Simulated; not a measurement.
# BiClO, first-principles data

BiClO:
```
BiClO
1.0
    3.85091     0.00000     0.00000
    0.00000     3.85091     0.00000
    0.00000     0.00000     7.16764
Bi Cl O
2 2 2
Direct
  0.00000   0.50000   0.82530
  0.50000   0.00000   0.17470
  0.50000   0.00000   0.64484
  0.00000   0.50000   0.35516
  0.00000   0.00000   0.00000
  0.50000   0.50000   0.00000
```

Space group P4/nmm (No. 129); conventional cell a = b = 3.8509 Å, c = 7.1676 Å, α = β = γ = 90.00°.

Method: the unnamed program at the LDA level (PAW). Geometry: relaxed at this level of theory. Other levels are named where they apply.

Cell and energy:

```
Quantity                                                       Value
-----------------------------------------------------  -------------
Volume per atom                                             17.72 Å³
Density                                                   8.14 g/cm³
Formation energy from the elements (no fitted shifts)  -1.35 eV/atom
```

Electronic structure:

```
Item                                                                       Result
----------------------------------------  ---------------------------------------
Band gap                                                       2.54 eV (indirect)
Valence-band maximum                      on the Z–R line, 81 % of the way from Z
Conduction-band minimum                                                      at Z
Smallest direct gap on the standard path                                  2.90 eV
Electron effective mass                    0.30, 0.30, 0.49 mₑ (principal values)
```

Mechanics:

```
Item                                                                                                         Result
--------------------------------------------  ---------------------------------------------------------------------
Bulk modulus (Birch–Murnaghan fit)                                                                         55.1 GPa
Pressure derivative B′                                                                                         13.5
Elastic constants (relaxed ions, GPa)         C11 = 150, C12 = 79.9, C13 = 45.1, C33 = 68.1, C44 = 29.9, C66 = 68.2
Mechanical stability                                                         stable (all eigenvalues of C positive)
Hill bulk and shear moduli                                                                        70.5 and 35.9 GPa
Young's modulus                                                                                            92.1 GPa
Poisson's ratio                                                                                                0.28
Debye temperature from the elastic constants                                                                  267 K
```

Dielectric response:

```
Quantity                                                                         Result
--------------------------------------------------------  -----------------------------
Electronic dielectric constant ε∞ (DFPT)                      6.84 (xx = yy), 5.56 (zz)
Static dielectric constant ε0 (ions relaxed, cell fixed)      44.4 (xx = yy), 14.1 (zz)
Born charges (a third of the trace)                       Bi +4.85, Cl -1.89, O -2.95 e
```

Phonons:

```
Item                                                                      Result
--------------------------------------------------  ----------------------------
Highest zone-centre frequency (without LO–TO term)                      476 cm⁻¹
Zone-centre stability                                     no imaginary mode at Γ
Dynamical stability on the path                     stable (no imaginary branch)
Zero-point energy                                                  40.3 meV/atom
Vibrational entropy at 300 K                             31.0 J/(K·mol of atoms)
```

Measured values beside these (the calculation is for a static lattice, so differences also hold thermal and zero-point effects unless the basis says static lattice):

| quantity | measured | LDA | basis and source |
|---|---|---|---|
| gap (eV) | 3.32 | 2.54 (no spin–orbit coupling) | optical gap; temperature not stated; as given in Zhao Ran, Xinjiang Wang, Yuwei Li et al., npj Computational Materials (2018), arXiv:1808.07618 |
| ΔH_f (eV/atom) | -1.27 | -1.35 | room temperature; 298 K; as given in CRC Handbook of Chemistry and Physics, Standard Thermodynamic Properties of Chemical Substances |

The first step of the workflow began from a Materials Project structure, measured or hypothetical; the Crystallography Open Database files this formula in space group No. 129, but the cells were not matched. Whether it is the stable phase at ambient conditions was not checked. The LDA relaxation kept the symmetry of its start. A crystal of weakly bound layers computed without a dispersion correction: the cell and the soft elastic constants depend strongly on that. The references are the lowest solids computed at this level, not always the standard phases (solids in place of the gases). Spin–orbit coupling is left out wherever it is not named.

Potentials: the later of the program's two PAW sets.
